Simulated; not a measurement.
# BSiNH (doublet): one geometry, many settings

Aim: run BSiNH (doublet) at one geometry under a spread of methods and options, and see what each costs and gives.

Program: an electronic-structure code, Gaussian basis. Level of theory: the settings change from run to run. These are calculated values, not measurements.

20 further runs of the same task are left out: 9 that didn't finish, 11 set aside as unsound or not needed.

### Step 1. The system

The geometry is a PBE0/def2-TZVP stationary point (not a proven minimum).

4 atoms, charge 0, spin multiplicity 2.

Atoms are counted from 1 here; the program's logs count them from 0.

Bond lengths: N1–B2 1.246 Å, N1–H4 0.993 Å, B2–Si3 1.991 Å. Angles: B2–N1–H4 180.0°, N1–B2–Si3 180.0°.

As a file:

```xyz
4
BHNSi
N     0.0000    0.0000    0.8723
B     0.0000    0.0000   -0.3734
Si    0.0000    0.0000   -2.3642
H     0.0000    0.0000    1.8653
```

### Step 2. MP2 on ROHF/cc-pVDZ

in.yaml

```yaml
crystal:
  periodic: [false, false, false]
  atoms:
    - {symbol: N, position_ang: [0.000000, 0.000000, 0.872300]}
    - {symbol: B, position_ang: [0.000000, 0.000000, -0.373400]}
    - {symbol: Si, position_ang: [0.000000, 0.000000, -2.364200]}
    - {symbol: H, position_ang: [0.000000, 0.000000, 1.865300]}
basis:
  gaussian: {orbitals: cc-pVDZ}
magnetization: {spin_polarized: false, initial_magnetization: 1}
correlation: {method: mp2, electrons: valence}
```

On the command line:

```
$ dft run in.yaml --threads 1 --pin off --events-out ev --progress --plain --max-ram 2393MiB
```

Output:

```text
Functional definition: HF
  name "HF"
  cite "Fock, Z. Phys. 61, 126 (1930) doi:10.1007/BF01340294"
  parent pbe
  exchange = exact_x
  correlation = 0
498 factors; integrals over basis functions are off by at most 1.2e-3 eV
mean field evaluation 1: about -10025.3525 eV, gradient 3.8e1 eV
mean field evaluation 2: about -10025.4233 eV, gradient 3.8e1 eV
mean field evaluation 4: about -10029.5603 eV, gradient 5.0e0 eV
mean field evaluation 8: about -10029.6986 eV, gradient 2.8e-1 eV
mean field evaluation 16: about -10029.6982 eV, gradient 2.7e-1 eV
mean field evaluation 32: about -10029.5508 eV, gradient 3.6e0 eV
mean field -10029.69934321 eV, -368.5846524887 hartree, gradient 9.7e-6 eV, S^2 0.750000; 2 other end points of the search recorded, 0 dependent functions left out
mean field evaluation 64: about -10029.8135 eV, gradient 3.5e-1 eV
mean field evaluation 96: about -10029.8132 eV, gradient 4.9e-2 eV
mean field evaluation 128: about -10029.8132 eV, gradient 3.8e-2 eV
mean field evaluation 160: about -10026.8268 eV, gradient 5.2e0 eV
7 core orbitals not correlated: weight in the atoms' cores, before any rotation towards them, 1.000 or more for the frozen orbitals, at most 0.000 for the correlated occupied ones
reference -10029.69934321 eV, -368.5846524887 hartree; 7, 6 occupied and 37, 38 virtual orbitals, 498 factors
second order -8.23126519 eV of doubles, -0.06089571 eV of singles
Total energy: -10037.99150411 eV, -368.8893837810 hartree
```

It took 16 s on 1 thread of Intel Xeon at 2.50GHz, shared host.

### Step 3. BCCD(T)/cc-pVDZ

Edit in.yaml of step 2 so:

```diff
@@ -10,2 +10,4 @@
 magnetization: {spin_polarized: false, initial_magnetization: 1}
-correlation: {method: mp2, electrons: valence}
+hamiltonian: {xc: {name: PBE}}
+correlation: {method: bccd_t, electrons: valence, diis_vectors: 12}
+output: {forces: true}
```

Same command.

Output, shortened:

```text
Functional definition: PBE
  name "PBE"
  cite "Perdew, Burke & Ernzerhof, Phys. Rev. Lett. 77, 3865 (1996) doi:10.1103/PhysRevLett.77.3865"
  parent pbe
[...]
498 factors; integrals over basis functions are off by at most 1.2e-3 eV
[...]
mean field -10050.90629858 eV, -369.3639937239 hartree, gradient 7.7e-7 eV, S^2 0.750000; 1 other end points of the search recorded, 0 dependent functions left out
[...]
7 core orbitals not correlated: weight in the atoms' cores, before any rotation towards them, 1.000 or more for the frozen orbitals, at most 0.000 for the correlated occupied ones
reference -10029.01251878 eV, -368.5594121563 hartree; 7, 6 occupied and 37, 38 virtual orbitals, 498 factors
second order -8.87015364 eV of doubles, -0.50564738 eV of singles
cycle   1  -9.06628652 eV  change    2.9e-1 eV  update   1.4e-1
[...]
cycle  15  -9.60003466 eV  change   -6.0e-7 eV  update   1.3e-6
perturbative correction -0.39966534 eV, -0.0146874304 hartree
[...]
Total energy: -10039.01221878 eV, -368.9268943535 hartree
Atom 0 at     0.000000     0.000000     0.872300 Å, force    -0.000000     0.000000     1.096274 eV/Å
Atom 1 at     0.000000     0.000000    -0.373400 Å, force    -0.000000     0.000000    -1.157976 eV/Å
Atom 2 at     0.000000     0.000000    -2.364200 Å, force     0.000000    -0.000000    -0.489903 eV/Å
Atom 3 at     0.000000     0.000000     1.865300 Å, force     0.000000    -0.000000     0.551605 eV/Å
Dipole moment:    -0.000000     0.000000     0.188636 e Å
```

Wall time 40 s (1 thread of Intel Xeon at 2.50GHz, shared host); peak memory 0.26 GiB.

From the report: correlation -9.9997 eV; largest double amplitude 0.08.

### Step 4. MRCISD+Q(relaxed)(1,2)/STO-3G

Edit in.yaml of step 3 so:

```diff
@@ -8,6 +8,5 @@
 basis:
-  gaussian: {orbitals: cc-pVDZ}
+  gaussian: {orbitals: STO-3G}
 magnetization: {spin_polarized: false, initial_magnetization: 1}
-hamiltonian: {xc: {name: PBE}}
-correlation: {method: bccd_t, electrons: valence, diis_vectors: 12}
-output: {forces: true}
+correlation: {method: fic_mrcisd_q_relaxed, electrons: outside_noble_gas, active_space: {window: {electrons: 1, orbitals: 2}}}
+scf: {lower_state_search: off}
```

The command is unchanged.

Output, shortened:

```text
Functional definition: HF
  name "HF"
  cite "Fock, Z. Phys. 61, 126 (1930) doi:10.1007/BF01340294"
  parent pbe
[...]
235 factors; integrals over basis functions are off by at most 9.0e-5 eV
[...]
mean field -9910.30893277 eV, -364.1971358305 hartree, gradient 2.2e-6 eV, S^2 0.750000; 0 other end points of the search recorded, 0 dependent functions left out
reference -9910.30893277 eV, -364.1971358305 hartree; 14, 13 occupied and 6, 7 virtual orbitals, 235 factors
state -9910.30893277 eV, -364.1971358305 hartree
contracted CI cycle   1: correlation 0.00000000 eV, 0.0000000000 hartree, residual 1.43e1 eV
contracted CI cycle   2: correlation -3.66195308 eV, -0.1345742937 hartree, residual 3.50e0 eV
contracted CI cycle   3: correlation -3.99613263 eV, -0.1468551654 hartree, residual 1.18e0 eV
contracted CI cycle   4: correlation -4.03837760 eV, -0.1484076396 hartree, residual 3.46e-1 eV
contracted CI cycle   5: correlation -4.04157496 eV, -0.1485251403 hartree, residual 8.32e-2 eV
contracted CI cycle   6: correlation -4.04176756 eV, -0.1485322183 hartree, residual 3.18e-2 eV
contracted CI cycle   7: correlation -4.04179885 eV, -0.1485333681 hartree, residual 1.36e-2 eV
contracted CI cycle   8: correlation -4.04180430 eV, -0.1485335686 hartree, residual 4.11e-3 eV
contracted CI cycle   9: correlation -4.04180472 eV, -0.1485335838 hartree, residual 1.15e-3 eV
contracted CI cycle  10: correlation -4.04180476 eV, -0.1485335852 hartree, residual 4.36e-4 eV
state -9910.30893277 eV, -364.1971358305 hartree; corrected -9914.77853827 eV, -364.3613908032 hartree
WARN: 1 active orbitals are nearly empty or full. The corrections depend on them more than the energy does, and are more stable in an active space without them
Total energy: -9914.77853827 eV, -364.3613908032 hartree
Checks for a lower state left out: stability, starts, cluster_reference, orbital_swaps, neighbouring_geometries, increment
```

Run time: 1.6 s. Hardware: 1 thread of Intel Xeon at 2.50GHz, shared host.

From the report: 1 determinant; active occupations 1.00, 0.00. The report marks this result as in doubt.

### Step 5. BCCD(T) on UHF/cc-pVDZ

in.yaml

```yaml
crystal:
  periodic: [false, false, false]
  atoms:
    - {symbol: N, position_ang: [0.000000, 0.000000, 0.872300]}
    - {symbol: B, position_ang: [0.000000, 0.000000, -0.373400]}
    - {symbol: Si, position_ang: [0.000000, 0.000000, -2.364200]}
    - {symbol: H, position_ang: [0.000000, 0.000000, 1.865300]}
basis:
  gaussian: {orbitals: cc-pVDZ, fitting: {mean_field: def2-universal-jkfit}}
magnetization: {spin_polarized: true, initial_magnetization: 1}
correlation: {method: bccd_t, electrons: valence}
scf: {lower_state_search: light}
```

The command is unchanged.

Output, shortened:

```text
Functional definition: HF
  name "HF"
  cite "Fock, Z. Phys. 61, 126 (1930) doi:10.1007/BF01340294"
  parent pbe
[...]
298 factors; integrals over basis functions are off by at most 1.8e-1 eV
[...]
mean field -10029.81726723 eV, -368.5889861165 hartree, gradient 2.1e-6 eV, S^2 0.866459; 18 other end points of the search recorded, 0 dependent functions left out
determinant -10029.81726723 eV, -368.5889861165 hartree, with singles and doubles -10038.73098186 eV, -368.9165590872 hartree
determinant -10027.89414694 eV, -368.5183127493 hartree, with singles and doubles -10036.63469010 eV, -368.8395217857 hartree
determinant -10027.87818357 eV, -368.5177261064 hartree, with singles and doubles -10036.54662478 eV, -368.8362854452 hartree
determinant -10026.96237907 eV, -368.4840709117 hartree, with singles and doubles -10034.81555517 eV, -368.7726698101 hartree
determinant -10026.76248513 eV, -368.4767249449 hartree, with singles and doubles -10035.68767218 eV, -368.8047195190 hartree
7 core orbitals not correlated: weight in the atoms' cores, before any rotation towards them, 1.000 or more for the frozen orbitals, at most 0.000 for the correlated occupied ones
reference -10029.81726723 eV, -368.5889861165 hartree; 7, 6 occupied and 37, 38 virtual orbitals, 298 factors
second order -8.09702843 eV of doubles, -0.00000000 eV of singles
cycle   1  -8.89689922 eV  change    1.7e-2 eV  update   2.3e-2
[...]
cycle  14  -8.90495288 eV  change   -1.1e-5 eV  update   7.6e-6
perturbative correction -0.39932196 eV, -0.0146748113 hartree
Total energy: -10039.12154207 eV, -368.9309119102 hartree
```

Wall time 49 s (1 thread of Intel Xeon at 2.50GHz, shared host).

From the report: ⟨S²⟩ of the determinant 0.866 (pure doublet: 0.75); correlation -9.3043 eV; largest double amplitude 0.08.

### Step 6. MRCISD+Q(5,7)/STO-3G

in.yaml

```yaml
crystal:
  periodic: [false, false, false]
  atoms:
    - {symbol: N, position_ang: [0.000000, 0.000000, 0.872300]}
    - {symbol: B, position_ang: [0.000000, 0.000000, -0.373400]}
    - {symbol: Si, position_ang: [0.000000, 0.000000, -2.364200]}
    - {symbol: H, position_ang: [0.000000, 0.000000, 1.865300]}
basis:
  gaussian: {orbitals: STO-3G}
magnetization: {spin_polarized: false, initial_magnetization: 1}
correlation: {method: fic_mrcisd_q, electrons: outside_noble_gas, active_space: {window: {electrons: 5, orbitals: 7}}}
```

Launched as before.

Output, shortened:

```text
Functional definition: HF
  name "HF"
  cite "Fock, Z. Phys. 61, 126 (1930) doi:10.1007/BF01340294"
  parent pbe
[...]
235 factors; integrals over basis functions are off by at most 9.0e-5 eV
[...]
mean field -9910.30893277 eV, -364.1971358305 hartree, gradient 2.2e-6 eV, S^2 0.750000; 2 other end points of the search recorded, 0 dependent functions left out
reference -9910.30893277 eV, -364.1971358305 hartree; 14, 13 occupied and 6, 7 virtual orbitals, 235 factors
state -9912.20927634 eV, -364.2669721688 hartree
contracted CI cycle   1: correlation 0.00000000 eV, 0.0000000000 hartree, residual 1.10e1 eV
contracted CI cycle   2: correlation -2.25686261 eV, -0.0829381713 hartree, residual 2.89e0 eV
contracted CI cycle   3: correlation -2.44491252 eV, -0.0898488781 hartree, residual 8.32e-1 eV
contracted CI cycle   4: correlation -2.46159427 eV, -0.0904619208 hartree, residual 2.80e-1 eV
[...]
contracted CI cycle   4: correlation -2.46456508 eV, -0.0905710962 hartree, residual 2.63e-1 eV
contracted CI cycle   5: correlation -2.46618278 eV, -0.0906305454 hartree, residual 1.09e-1 eV
contracted CI cycle   6: correlation -2.46643260 eV, -0.0906397261 hartree, residual 3.74e-2 eV
contracted CI cycle   7: correlation -2.46646225 eV, -0.0906408159 hartree, residual 1.24e-2 eV
contracted CI cycle   8: correlation -2.46646569 eV, -0.0906409422 hartree, residual 4.79e-3 eV
contracted CI cycle   9: correlation -2.46646624 eV, -0.0906409626 hartree, residual 1.98e-3 eV
contracted CI cycle  10: correlation -2.46646633 eV, -0.0906409658 hartree, residual 7.09e-4 eV
state -9912.20342329 eV, -364.2667570730 hartree; corrected -9914.82542246 eV, -364.3631137654 hartree
state -9912.20927634 eV, -364.2669721688 hartree; corrected -9914.82721488 eV, -364.3631796356 hartree
the orbitals are reached from a further start. From the first start the search ends at -9912.20340998 eV, -364.2667565839 hartree
Total energy: -9914.82721488 eV, -364.3631796356 hartree
```

Wall time 14 s (1 thread of Intel Xeon at 2.50GHz, shared host).

From the report: 195 determinants; active occupations 1.94, 1.93, 1.00, 0.06, 0.05, 0.00, 0.00.

### Step 7. CCSDTQ on UHF/STO-3G

in.yaml

```yaml
crystal:
  periodic: [false, false, false]
  atoms:
    - {symbol: N, position_ang: [0.000000, 0.000000, 0.872300]}
    - {symbol: B, position_ang: [0.000000, 0.000000, -0.373400]}
    - {symbol: Si, position_ang: [0.000000, 0.000000, -2.364200]}
    - {symbol: H, position_ang: [0.000000, 0.000000, 1.865300]}
basis:
  gaussian: {orbitals: STO-3G, point_charges: [{charge: 1.00, position_ang: [4.795, -0.763, -0.971]}]}
magnetization: {spin_polarized: true, initial_magnetization: 1}
correlation: {method: ccsdtq, electrons: outside_noble_gas}
```

The command is unchanged.

Output, shortened:

```text
Functional definition: HF
  name "HF"
  cite "Fock, Z. Phys. 61, 126 (1930) doi:10.1007/BF01340294"
  parent pbe
[...]
332 factors; integrals over basis functions are off by at most 4.3e-8 eV
[...]
mean field -9910.38380312 eV, -364.1998872652 hartree, gradient 3.3e-6 eV, S^2 0.770910; 14 other end points of the search recorded, 0 dependent functions left out
determinant -9910.38380312 eV, -364.1998872652 hartree, with singles and doubles -9914.72196274 eV, -364.3593116907 hartree
determinant -9910.30712781 eV, -364.1970694996 hartree, with singles and doubles -9914.64784620 eV, -364.3565879582 hartree
determinant -9907.43937739 eV, -364.0916816156 hartree, with singles and doubles -9912.02079299 eV, -364.2600455334 hartree
determinant -9907.32035657 eV, -364.0873076811 hartree, with singles and doubles -9912.10683160 eV, -364.2632073939 hartree
determinant -9907.31590576 eV, -364.0871441169 hartree, with singles and doubles -9912.19667227 eV, -364.2665089775 hartree
determinant -9910.38380312 eV, -364.1998872652 hartree, with singles and doubles -9914.72210230 eV, -364.3593168194 hartree
determinant -9910.30712781 eV, -364.1970694996 hartree, with singles and doubles -9914.64825928 eV, -364.3566031385 hartree
7 core orbitals not correlated: weight in the atoms' cores, before any rotation towards them, 1.000 or more for the frozen orbitals, at most 0.000 for the correlated occupied ones
reference -9910.38380312 eV, -364.1998872652 hartree; 7, 6 occupied and 6, 7 virtual orbitals, 332 factors
second order -3.72124230 eV of doubles, -0.00000000 eV of singles
cycle   1  -3.89592745 eV  change   -1.7e-1 eV  update   1.2e-1
[...]
cycle  21  -4.52461821 eV  change    2.2e-7 eV  update   5.8e-7
Total energy: -9914.90842133 eV, -364.3661639177 hartree
```

It took 88 s on 1 thread of Intel Xeon at 2.50GHz, shared host.

From the report: ⟨S²⟩ of the determinant 0.771 (pure doublet: 0.75); correlation -4.5246 eV; T1 0.020; largest double amplitude 0.10.

### Step 8. HF/6-31G*

in.yaml

```yaml
crystal:
  periodic: [false, false, false]
  atoms:
    - {symbol: N, position_ang: [0.000000, 0.000000, 0.872300]}
    - {symbol: B, position_ang: [0.000000, 0.000000, -0.373400]}
    - {symbol: Si, position_ang: [0.000000, 0.000000, -2.364200]}
    - {symbol: H, position_ang: [0.000000, 0.000000, 1.865300]}
basis:
  gaussian: {orbitals: "6-31G*", point_charges: [{charge: 0.50, position_ang: [4.360, -0.842, -0.413]}]}
magnetization: {spin_polarized: false, initial_magnetization: 1}
hamiltonian: {xc: hf}
output: {forces: true, orbitals: {seedname: orbitals}}
```

The command is unchanged.

Output, shortened:

```text
Functional definition: HF
  name "HF"
  cite "Fock, Z. Phys. 61, 126 (1930) doi:10.1007/BF01340294"
  parent pbe
[...]
476 factors; integrals over basis functions are off by at most 1.1e-3 eV
[...]
mean field -10029.03398209 eV, -368.5602009185 hartree, gradient 2.1e-7 eV, S^2 0.750000; 4 other end points of the search recorded, 0 dependent functions left out
[...]
reference -10029.03398209 eV, -368.5602009185 hartree; 14, 13 occupied and 37, 38 virtual orbitals, 476 factors
Total energy: -10029.03398209 eV, -368.5602009185 hartree
Atom 0 at     0.000000     0.000000     0.872300 Å, force     0.218640    -0.042224    -0.867090 eV/Å
Atom 1 at     0.000000     0.000000    -0.373400 Å, force    -0.124854     0.024112     2.068897 eV/Å
Atom 2 at     0.000000     0.000000    -2.364200 Å, force     0.026228    -0.005065    -0.641381 eV/Å
Atom 3 at     0.000000     0.000000     1.865300 Å, force    -0.086365     0.016679    -0.566878 eV/Å
Dipole moment:    -0.095448     0.018433     0.072156 e Å
```

Run time: 7 s. Hardware: 1 thread of Intel Xeon at 2.50GHz, shared host.

### Step 9. MP2 on ROHF/6-31G

Edit in.yaml of step 8 so:

```diff
@@ -8,5 +8,6 @@
 basis:
-  gaussian: {orbitals: "6-31G*", point_charges: [{charge: 0.50, position_ang: [4.360, -0.842, -0.413]}]}
+  gaussian: {orbitals: 6-31G}
 magnetization: {spin_polarized: false, initial_magnetization: 1}
-hamiltonian: {xc: hf}
-output: {forces: true, orbitals: {seedname: orbitals}}
+correlation: {method: mp2, electrons: all}
+scf: {lower_state_search: light}
+output: {forces: true}
```

Launched as before.

Output, shortened:

```text
Functional definition: HF
  name "HF"
  cite "Fock, Z. Phys. 61, 126 (1930) doi:10.1007/BF01340294"
  parent pbe
[...]
430 factors; integrals over basis functions are off by at most 1.5e-4 eV
[...]
mean field -10028.02445676 eV, -368.5231015469 hartree, gradient 1.4e-6 eV, S^2 0.750000; 2 other end points of the search recorded, 0 dependent functions left out
[...]
reference -10028.02445676 eV, -368.5231015469 hartree; 14, 13 occupied and 19, 20 virtual orbitals, 430 factors
second order -5.52909913 eV of doubles, -0.01421479 eV of singles
[...]
Total energy: -10033.56777068 eV, -368.7268145761 hartree
Atom 0 at     0.000000     0.000000     0.872300 Å, force    -0.000000    -0.000000     1.440560 eV/Å
Atom 1 at     0.000000     0.000000    -0.373400 Å, force     0.000000     0.000000    -1.083157 eV/Å
Atom 2 at     0.000000     0.000000    -2.364200 Å, force     0.000000    -0.000000    -0.759927 eV/Å
Atom 3 at     0.000000     0.000000     1.865300 Å, force    -0.000000    -0.000000     0.402525 eV/Å
Dipole moment:     0.000000     0.000000     0.335814 e Å
```

Wall time 8 s (1 thread of Intel Xeon at 2.50GHz, shared host).

### Step 10. BCCD on UHF/def2-SVP

in.yaml

```yaml
crystal:
  periodic: [false, false, false]
  atoms:
    - {symbol: N, position_ang: [0.000000, 0.000000, 0.872300]}
    - {symbol: B, position_ang: [0.000000, 0.000000, -0.373400]}
    - {symbol: Si, position_ang: [0.000000, 0.000000, -2.364200]}
    - {symbol: H, position_ang: [0.000000, 0.000000, 1.865300]}
basis:
  gaussian: {orbitals: def2-SVP}
magnetization: {spin_polarized: true, initial_magnetization: 1}
correlation: {method: bccd, electrons: outside_noble_gas}
```

Launched as before.

Output, shortened:

```text
Functional definition: HF
  name "HF"
  cite "Fock, Z. Phys. 61, 126 (1930) doi:10.1007/BF01340294"
  parent pbe
[...]
507 factors; integrals over basis functions are off by at most 1.3e-3 eV
[...]
mean field -10025.44890018 eV, -368.4284515885 hartree, gradient 2.6e-6 eV, S^2 0.870434; 17 other end points of the search recorded, 0 dependent functions left out
determinant -10025.44890018 eV, -368.4284515885 hartree, with singles and doubles -10034.31731847 eV, -368.7543599492 hartree
determinant -10023.54529900 eV, -368.3584955352 hartree, with singles and doubles -10032.26156816 eV, -368.6788125187 hartree
determinant -10023.54447778 eV, -368.3584653558 hartree, with singles and doubles -10032.17058405 eV, -368.6754689145 hartree
determinant -10022.48121814 eV, -368.3193912849 hartree, with singles and doubles -10030.31117772 eV, -368.6071369922 hartree
determinant -10022.42181732 eV, -368.3172083451 hartree, with singles and doubles -10031.27252678 eV, -368.6424659185 hartree
7 core orbitals not correlated: weight in the atoms' cores, before any rotation towards them, 1.000 or more for the frozen orbitals, at most 0.000 for the correlated occupied ones
reference -10025.44890018 eV, -368.4284515885 hartree; 7, 6 occupied and 37, 38 virtual orbitals, 507 factors
second order -8.06711018 eV of doubles, -0.00000000 eV of singles
cycle   1  -8.85057293 eV  change    1.8e-2 eV  update   2.3e-2
[...]
cycle  14  -8.85859515 eV  change   -1.1e-5 eV  update   7.1e-6
Total energy: -10034.30749534 eV, -368.7539989557 hartree
```

Run time: 60 s. Hardware: 1 thread of Intel Xeon at 2.50GHz, shared host.

From the report: ⟨S²⟩ of the determinant 0.870 (pure doublet: 0.75); correlation -8.8586 eV; largest double amplitude 0.08.

### Step 11. The runs in one table

Where basis and cores are those of an earlier UCCSDT(Q)/cc-pVDZ run (-10039.1872 eV), and the state is the same kind, the miss against it is given. † marks a result that the program doubts.

```tsv
level	correlated	functions	energy (eV)	from UCCSDT(Q) (meV)	time
MP2 on ROHF/cc-pVDZ	valence	51	-10037.9915	1195.7	16 s
BCCD(T)/cc-pVDZ (on PBE orbitals)	valence	51	-10039.0122	175.0	40 s
MRCISD+Q(relaxed)(1,2)/STO-3G †	outside noble gas	20	-9914.7785		1.6 s
BCCD(T) on UHF/cc-pVDZ	valence	51	-10039.1215	65.7	49 s
MRCISD+Q(5,7)/STO-3G	outside noble gas	20	-9914.8272		14 s
CCSDTQ on UHF/STO-3G (beside a point charge)	outside noble gas	20	-9914.9084		88 s
HF/6-31G* (beside a point charge)		51	-10029.0340		7 s
MP2 on ROHF/6-31G	all	33	-10033.5678		8 s
BCCD on UHF/def2-SVP	outside noble gas	51	-10034.3075		60 s
```

### Step 12. Outcome

```
quantity                                               value
    runs                                                   9
quickest              MRCISD+Q(relaxed)(1,2)/STO-3G †, 1.6 s
 slowest  CCSDTQ on UHF/STO-3G (beside a point charge), 88 s
```

What this shows: Total energies in different bases, with other cores or another treatment of relativity can't be set against each other. CCSDTQ on UHF/STO-3G (beside a point charge) took 54 times as long as MRCISD+Q(relaxed)(1,2)/STO-3G †; the jobs differ in more than the method. Among the correlated runs with a miss given, it spans +66 to +1196 meV. Cores frozen from Kohn-Sham orbitals shift the total energy.
